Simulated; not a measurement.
# B2+ (quartet): PBE, revPBE, r2SCAN, PBE0, B3LYP, wB97M-V, B2PLYP, RPA-PBE over a scan of the distance B1–B2, cc-pVQZ, part 2 of 3

Gaussian basis; cc-pVQZ, all electrons in the functionals, frozen cores in the correlation of double hybrids and RPA. Earlier steps stand in the parts before.

### 14 PBE0, 1.281 Å

in.yaml reads:

```yaml
crystal:
  periodic: [false, false, false]
  atoms:
    - {symbol: B, position_ang: [0.000000, 0.000000, 0.000000]}
    - {symbol: B, position_ang: [0.000000, 0.000000, 1.281000]}
basis:
  gaussian: {orbitals: cc-pVQZ}
total_charge: 1
magnetization: {spin_polarized: true, initial_magnetization: 3}
hamiltonian: {xc: {name: PBE0}}
output: {orbitals: {seedname: orbitals}}
```

Command:

```console
dft run in.yaml --threads 2 --pin off --events-out ev --progress --plain --max-ram 24576MiB --backend cuda --devices 0, --max-vram 18GiB
```

What it wrote, shortened:

```text
Functional definition: PBE0
  name "PBE0"
  cite "Adamo & Barone, J. Chem. Phys. 110, 6158 (1999) doi:10.1063/1.478522"
  cite "Perdew, Burke & Ernzerhof, Phys. Rev. Lett. 77, 3865 (1996) doi:10.1103/PhysRevLett.77.3865"
  parent pbe
[...]
342 factors; their error is unknown
[...]
mean field -1331.57957222 eV, -48.9346467020 hartree, gradient 2.2e-6 eV, S^2 3.770014; 1 other end points of the search recorded, 0 dependent functions left out
reference -1331.57960529 eV, -48.9346479172 hartree; 6, 3 occupied and 104, 107 virtual orbitals, 342 factors
Total energy: -1331.57960529 eV, -48.9346479172 hartree
```

It took 6.5 s on 1 × H100 (card shared with other runs) with 2 threads of AMD EPYC 7R13, shared host; peak host memory 0.77 GiB.

From the report: ⟨S²⟩ of the determinant 3.770 (pure quartet: 3.75).

### 15 PBE0, 1.479 Å

Edit in.yaml of step 14 so:

```diff
@@ -4,3 +4,3 @@
     - {symbol: B, position_ang: [0.000000, 0.000000, 0.000000]}
-    - {symbol: B, position_ang: [0.000000, 0.000000, 1.281000]}
+    - {symbol: B, position_ang: [0.000000, 0.000000, 1.479000]}
 basis:
```

Same command.

What it wrote, shortened:

```text
Functional definition: PBE0
  name "PBE0"
  cite "Adamo & Barone, J. Chem. Phys. 110, 6158 (1999) doi:10.1063/1.478522"
  cite "Perdew, Burke & Ernzerhof, Phys. Rev. Lett. 77, 3865 (1996) doi:10.1103/PhysRevLett.77.3865"
  parent pbe
[...]
342 factors; their error is unknown
[...]
mean field -1333.01960402 eV, -48.9875668946 hartree, gradient 7.9e-6 eV, S^2 3.768189; 4 other end points of the search recorded, 0 dependent functions left out
reference -1333.01963783 eV, -48.9875681369 hartree; 6, 3 occupied and 104, 107 virtual orbitals, 342 factors
Total energy: -1333.01963783 eV, -48.9875681369 hartree
```

Run time: 2.7 s. Hardware: 1 × H100 (card shared with other runs) with 2 threads of AMD EPYC 7R13, shared host; peak host memory 0.78 GiB.

From the report: ⟨S²⟩ of the determinant 3.768 (pure quartet: 3.75).

### 16 PBE0, 1.628 Å

Edit in.yaml of step 15 so:

```diff
@@ -4,3 +4,3 @@
     - {symbol: B, position_ang: [0.000000, 0.000000, 0.000000]}
-    - {symbol: B, position_ang: [0.000000, 0.000000, 1.479000]}
+    - {symbol: B, position_ang: [0.000000, 0.000000, 1.628200]}
 basis:
```

Same command.

What it wrote, shortened:

```text
Functional definition: PBE0
  name "PBE0"
  cite "Adamo & Barone, J. Chem. Phys. 110, 6158 (1999) doi:10.1063/1.478522"
  cite "Perdew, Burke & Ernzerhof, Phys. Rev. Lett. 77, 3865 (1996) doi:10.1103/PhysRevLett.77.3865"
  parent pbe
[...]
342 factors; their error is unknown
[...]
mean field -1333.31179620 eV, -48.9983047590 hartree, gradient 1.1e-5 eV, S^2 3.751483; 4 other end points of the search recorded, 0 dependent functions left out
reference -1333.31183006 eV, -48.9983060035 hartree; 6, 3 occupied and 104, 107 virtual orbitals, 342 factors
Total energy: -1333.31183006 eV, -48.9983060035 hartree
```

Run time: 11 s. Hardware: 1 × H100 (card shared with other runs) with 2 threads of AMD EPYC 7R13, shared host; peak host memory 0.77 GiB.

From the report: ⟨S²⟩ of the determinant 3.751 (pure quartet: 3.75).

### 17 PBE0, 1.811 Å

Edit in.yaml of step 16 so:

```diff
@@ -4,3 +4,3 @@
     - {symbol: B, position_ang: [0.000000, 0.000000, 0.000000]}
-    - {symbol: B, position_ang: [0.000000, 0.000000, 1.628200]}
+    - {symbol: B, position_ang: [0.000000, 0.000000, 1.811000]}
 basis:
```

Same command.

What it wrote, shortened:

```text
Functional definition: PBE0
  name "PBE0"
  cite "Adamo & Barone, J. Chem. Phys. 110, 6158 (1999) doi:10.1063/1.478522"
  cite "Perdew, Burke & Ernzerhof, Phys. Rev. Lett. 77, 3865 (1996) doi:10.1103/PhysRevLett.77.3865"
  parent pbe
[...]
342 factors; their error is unknown
[...]
mean field -1332.99645292 eV, -48.9867161073 hartree, gradient 8.2e-6 eV, S^2 3.751524; 5 other end points of the search recorded, 0 dependent functions left out
reference -1332.99648725 eV, -48.9867173688 hartree; 6, 3 occupied and 104, 107 virtual orbitals, 342 factors
Total energy: -1332.99648725 eV, -48.9867173688 hartree
```

Wall time 9 s (1 × H100 (card shared with other runs) with 2 threads of AMD EPYC 7R13, shared host); peak host memory 0.78 GiB.

From the report: ⟨S²⟩ of the determinant 3.752 (pure quartet: 3.75).

From 1.628 Å: +0.315 eV.

### 18 B3LYP, 1.281 Å

in.yaml reads:

```yaml
crystal:
  periodic: [false, false, false]
  atoms:
    - {symbol: B, position_ang: [0.000000, 0.000000, 0.000000]}
    - {symbol: B, position_ang: [0.000000, 0.000000, 1.281000]}
basis:
  gaussian: {orbitals: cc-pVQZ}
total_charge: 1
magnetization: {spin_polarized: true, initial_magnetization: 3}
hamiltonian: {xc: {name: B3LYP}}
```

Same command.

What it wrote, shortened:

```text
Functional definition: B3LYP
  name "B3LYP"
  cite "Stephens, Devlin, Chabalowski & Frisch, J. Phys. Chem. 98, 11623 (1994) doi:10.1021/j100096a001"
  cite "Becke, Phys. Rev. A 38, 3098 (1988) doi:10.1103/PhysRevA.38.3098"
  cite "Lee, Yang & Parr, Phys. Rev. B 37, 785 (1988) doi:10.1103/PhysRevB.37.785"
  cite "Vosko, Wilk & Nusair, Can. J. Phys. 58, 1200 (1980) doi:10.1139/p80-159"
[...]
332 factors; their error is unknown
[...]
mean field -1333.61202101 eV, -49.0093378173 hartree, gradient 7.6e-6 eV, S^2 3.762609; 1 other end points of the search recorded, 0 dependent functions left out
reference -1333.61221333 eV, -49.0093448850 hartree; 6, 3 occupied and 104, 107 virtual orbitals, 332 factors
Total energy: -1333.61221333 eV, -49.0093448850 hartree
```

It took 9.5 s on 1 × H100 (card shared with other runs) with 2 threads of AMD EPYC 7R13, shared host; peak host memory 0.77 GiB.

From the report: ⟨S²⟩ of the determinant 3.763 (pure quartet: 3.75).

### 19 B3LYP, 1.479 Å

Edit in.yaml of step 18 so:

```diff
@@ -4,3 +4,3 @@
     - {symbol: B, position_ang: [0.000000, 0.000000, 0.000000]}
-    - {symbol: B, position_ang: [0.000000, 0.000000, 1.281000]}
+    - {symbol: B, position_ang: [0.000000, 0.000000, 1.479000]}
 basis:
```

Same command.

What it wrote, shortened:

```text
Functional definition: B3LYP
  name "B3LYP"
  cite "Stephens, Devlin, Chabalowski & Frisch, J. Phys. Chem. 98, 11623 (1994) doi:10.1021/j100096a001"
  cite "Becke, Phys. Rev. A 38, 3098 (1988) doi:10.1103/PhysRevA.38.3098"
  cite "Lee, Yang & Parr, Phys. Rev. B 37, 785 (1988) doi:10.1103/PhysRevB.37.785"
  cite "Vosko, Wilk & Nusair, Can. J. Phys. 58, 1200 (1980) doi:10.1139/p80-159"
[...]
332 factors; their error is unknown
[...]
mean field -1335.08871835 eV, -49.0636054439 hartree, gradient 3.4e-6 eV, S^2 3.756495; 5 other end points of the search recorded, 0 dependent functions left out
reference -1335.08891632 eV, -49.0636127190 hartree; 6, 3 occupied and 104, 107 virtual orbitals, 332 factors
Total energy: -1335.08891632 eV, -49.0636127190 hartree
```

Wall time 4.3 s (1 × H100 (card shared with other runs) with 2 threads of AMD EPYC 7R13, shared host); peak host memory 0.78 GiB.

From the report: ⟨S²⟩ of the determinant 3.756 (pure quartet: 3.75).

### 20 B3LYP, 1.628 Å

Edit in.yaml of step 19 so:

```diff
@@ -4,3 +4,3 @@
     - {symbol: B, position_ang: [0.000000, 0.000000, 0.000000]}
-    - {symbol: B, position_ang: [0.000000, 0.000000, 1.479000]}
+    - {symbol: B, position_ang: [0.000000, 0.000000, 1.628200]}
 basis:
```

Same command.

What it wrote, shortened:

```text
Functional definition: B3LYP
  name "B3LYP"
  cite "Stephens, Devlin, Chabalowski & Frisch, J. Phys. Chem. 98, 11623 (1994) doi:10.1021/j100096a001"
  cite "Becke, Phys. Rev. A 38, 3098 (1988) doi:10.1103/PhysRevA.38.3098"
  cite "Lee, Yang & Parr, Phys. Rev. B 37, 785 (1988) doi:10.1103/PhysRevB.37.785"
  cite "Vosko, Wilk & Nusair, Can. J. Phys. 58, 1200 (1980) doi:10.1139/p80-159"
[...]
332 factors; their error is unknown
[...]
mean field -1335.39815832 eV, -49.0749771529 hartree, gradient 6.2e-6 eV, S^2 3.751468; 5 other end points of the search recorded, 0 dependent functions left out
reference -1335.39835842 eV, -49.0749845065 hartree; 6, 3 occupied and 104, 107 virtual orbitals, 332 factors
Total energy: -1335.39835842 eV, -49.0749845065 hartree
```

Run time: 18 s. Hardware: 1 × H100 (card shared with other runs) with 2 threads of AMD EPYC 7R13, shared host; peak host memory 0.78 GiB.

From the report: ⟨S²⟩ of the determinant 3.751 (pure quartet: 3.75).

### 21 B3LYP, 1.811 Å

Edit in.yaml of step 20 so:

```diff
@@ -4,3 +4,3 @@
     - {symbol: B, position_ang: [0.000000, 0.000000, 0.000000]}
-    - {symbol: B, position_ang: [0.000000, 0.000000, 1.628200]}
+    - {symbol: B, position_ang: [0.000000, 0.000000, 1.811000]}
 basis:
```

Launched as before.

What it wrote, shortened:

```text
Functional definition: B3LYP
  name "B3LYP"
  cite "Stephens, Devlin, Chabalowski & Frisch, J. Phys. Chem. 98, 11623 (1994) doi:10.1021/j100096a001"
  cite "Becke, Phys. Rev. A 38, 3098 (1988) doi:10.1103/PhysRevA.38.3098"
  cite "Lee, Yang & Parr, Phys. Rev. B 37, 785 (1988) doi:10.1103/PhysRevB.37.785"
  cite "Vosko, Wilk & Nusair, Can. J. Phys. 58, 1200 (1980) doi:10.1139/p80-159"
[...]
332 factors; their error is unknown
[...]
mean field -1335.08470071 eV, -49.0634577980 hartree, gradient 1.1e-5 eV, S^2 3.751572; 5 other end points of the search recorded, 0 dependent functions left out
reference -1335.08490257 eV, -49.0634652165 hartree; 6, 3 occupied and 104, 107 virtual orbitals, 332 factors
Total energy: -1335.08490257 eV, -49.0634652165 hartree
```

Run time: 11 s. Hardware: 1 × H100 (card shared with other runs) with 2 threads of AMD EPYC 7R13, shared host; peak host memory 0.78 GiB.

From the report: ⟨S²⟩ of the determinant 3.752 (pure quartet: 3.75).

From 1.628 Å: +0.313 eV.

### 22 wB97M-V, 1.281 Å

in.yaml reads:

```yaml
crystal:
  periodic: [false, false, false]
  atoms:
    - {symbol: B, position_ang: [0.000000, 0.000000, 0.000000]}
    - {symbol: B, position_ang: [0.000000, 0.000000, 1.281000]}
basis:
  gaussian: {orbitals: cc-pVQZ}
total_charge: 1
magnetization: {spin_polarized: true, initial_magnetization: 3}
hamiltonian: {xc: {name: wB97M-V}}
output: {orbitals: {seedname: orbitals}}
```

Launched as before.

What it wrote, shortened:

```text
Functional definition: wB97M-V
  name "wB97M-V"
  cite "Mardirossian & Head-Gordon, J. Chem. Phys. 144, 214110 (2016) doi:10.1063/1.4952647"
  cite "Becke, J. Chem. Phys. 107, 8554 (1997) doi:10.1063/1.475007"
  cite "Vydrov & Van Voorhis, J. Chem. Phys. 133, 244103 (2010) doi:10.1063/1.3521275"
  # Of w^i u^j: cxij and so on, Table III.
[...]
  gx(w, u) = 1 - cx + cx01*u + cx10*w
[...]
      + integral(e_c_pw_mod_opposite_spin*gos(b97_w_opposite, b97_u_opposite)) + vv10(b, c)
332 factors; their error is unknown
124 factors; integrals over basis functions are off by at most 2.2e-5 eV
[...]
mean field -1332.79744986 eV, -48.9794028798 hartree, gradient 1.2e-5 eV, S^2 3.762030; 1 other end points of the search recorded, 0 dependent functions left out
reference -1332.79748896 eV, -48.9794043167 hartree; 6, 3 occupied and 104, 107 virtual orbitals, 332 factors
Total energy: -1332.79748896 eV, -48.9794043167 hartree
```

Wall time 8.5 s (1 × H100 (card shared with other runs) with 2 threads of AMD EPYC 7R13, shared host); peak host memory 0.81 GiB.

From the report: ⟨S²⟩ of the determinant 3.762 (pure quartet: 3.75).

### 23 wB97M-V, 1.479 Å

Edit in.yaml of step 22 so:

```diff
@@ -4,3 +4,3 @@
     - {symbol: B, position_ang: [0.000000, 0.000000, 0.000000]}
-    - {symbol: B, position_ang: [0.000000, 0.000000, 1.281000]}
+    - {symbol: B, position_ang: [0.000000, 0.000000, 1.479000]}
 basis:
```

The command is unchanged.

What it wrote, shortened:

```text
Functional definition: wB97M-V
  name "wB97M-V"
  cite "Mardirossian & Head-Gordon, J. Chem. Phys. 144, 214110 (2016) doi:10.1063/1.4952647"
  cite "Becke, J. Chem. Phys. 107, 8554 (1997) doi:10.1063/1.475007"
  cite "Vydrov & Van Voorhis, J. Chem. Phys. 133, 244103 (2010) doi:10.1063/1.3521275"
  # Of w^i u^j: cxij and so on, Table III.
[...]
  gx(w, u) = 1 - cx + cx01*u + cx10*w
[...]
      + integral(e_c_pw_mod_opposite_spin*gos(b97_w_opposite, b97_u_opposite)) + vv10(b, c)
332 factors; their error is unknown
124 factors; integrals over basis functions are off by at most 2.4e-5 eV
[...]
mean field -1334.28980626 eV, -49.0342459658 hartree, gradient 8.5e-6 eV, S^2 3.752789; 4 other end points of the search recorded, 0 dependent functions left out
reference -1334.28984587 eV, -49.0342474214 hartree; 6, 3 occupied and 104, 107 virtual orbitals, 332 factors
Total energy: -1334.28984587 eV, -49.0342474214 hartree
```

Wall time 4.2 s (1 × H100 (card shared with other runs) with 2 threads of AMD EPYC 7R13, shared host); peak host memory 0.81 GiB.

From the report: ⟨S²⟩ of the determinant 3.753 (pure quartet: 3.75).

### 24 wB97M-V, 1.628 Å

Edit in.yaml of step 23 so:

```diff
@@ -4,3 +4,3 @@
     - {symbol: B, position_ang: [0.000000, 0.000000, 0.000000]}
-    - {symbol: B, position_ang: [0.000000, 0.000000, 1.479000]}
+    - {symbol: B, position_ang: [0.000000, 0.000000, 1.628200]}
 basis:
```

The command is unchanged.

What it wrote, shortened:

```text
Functional definition: wB97M-V
  name "wB97M-V"
  cite "Mardirossian & Head-Gordon, J. Chem. Phys. 144, 214110 (2016) doi:10.1063/1.4952647"
  cite "Becke, J. Chem. Phys. 107, 8554 (1997) doi:10.1063/1.475007"
  cite "Vydrov & Van Voorhis, J. Chem. Phys. 133, 244103 (2010) doi:10.1063/1.3521275"
  # Of w^i u^j: cxij and so on, Table III.
[...]
  gx(w, u) = 1 - cx + cx01*u + cx10*w
[...]
      + integral(e_c_pw_mod_opposite_spin*gos(b97_w_opposite, b97_u_opposite)) + vv10(b, c)
332 factors; their error is unknown
124 factors; integrals over basis functions are off by at most 2.4e-5 eV
[...]
mean field -1334.59421834 eV, -49.0454329034 hartree, gradient 9.4e-6 eV, S^2 3.750673; 3 other end points of the search recorded, 0 dependent functions left out
reference -1334.59425786 eV, -49.0454343560 hartree; 6, 3 occupied and 104, 107 virtual orbitals, 332 factors
Total energy: -1334.59425786 eV, -49.0454343560 hartree
```

Wall time 13 s (1 × H100 (card shared with other runs) with 2 threads of AMD EPYC 7R13, shared host); peak host memory 0.81 GiB.

From the report: ⟨S²⟩ of the determinant 3.751 (pure quartet: 3.75).

### 25 wB97M-V, 1.811 Å

Edit in.yaml of step 24 so:

```diff
@@ -4,3 +4,3 @@
     - {symbol: B, position_ang: [0.000000, 0.000000, 0.000000]}
-    - {symbol: B, position_ang: [0.000000, 0.000000, 1.628200]}
+    - {symbol: B, position_ang: [0.000000, 0.000000, 1.811000]}
 basis:
```

The command is unchanged.

What it wrote, shortened:

```text
Functional definition: wB97M-V
  name "wB97M-V"
  cite "Mardirossian & Head-Gordon, J. Chem. Phys. 144, 214110 (2016) doi:10.1063/1.4952647"
  cite "Becke, J. Chem. Phys. 107, 8554 (1997) doi:10.1063/1.475007"
  cite "Vydrov & Van Voorhis, J. Chem. Phys. 133, 244103 (2010) doi:10.1063/1.3521275"
  # Of w^i u^j: cxij and so on, Table III.
[...]
  gx(w, u) = 1 - cx + cx01*u + cx10*w
[...]
      + integral(e_c_pw_mod_opposite_spin*gos(b97_w_opposite, b97_u_opposite)) + vv10(b, c)
332 factors; their error is unknown
124 factors; integrals over basis functions are off by at most 2.5e-5 eV
[...]
mean field -1334.26598645 eV, -49.0333706042 hartree, gradient 5.9e-6 eV, S^2 3.750787; 4 other end points of the search recorded, 0 dependent functions left out
reference -1334.26602650 eV, -49.0333720760 hartree; 6, 3 occupied and 104, 107 virtual orbitals, 332 factors
Total energy: -1334.26602650 eV, -49.0333720760 hartree
```

It took 14 s on 1 × H100 (card shared with other runs) with 2 threads of AMD EPYC 7R13, shared host; peak host memory 0.81 GiB.

From the report: ⟨S²⟩ of the determinant 3.751 (pure quartet: 3.75).

From 1.628 Å: +0.328 eV.

(Part 2 of 3 ends here.)
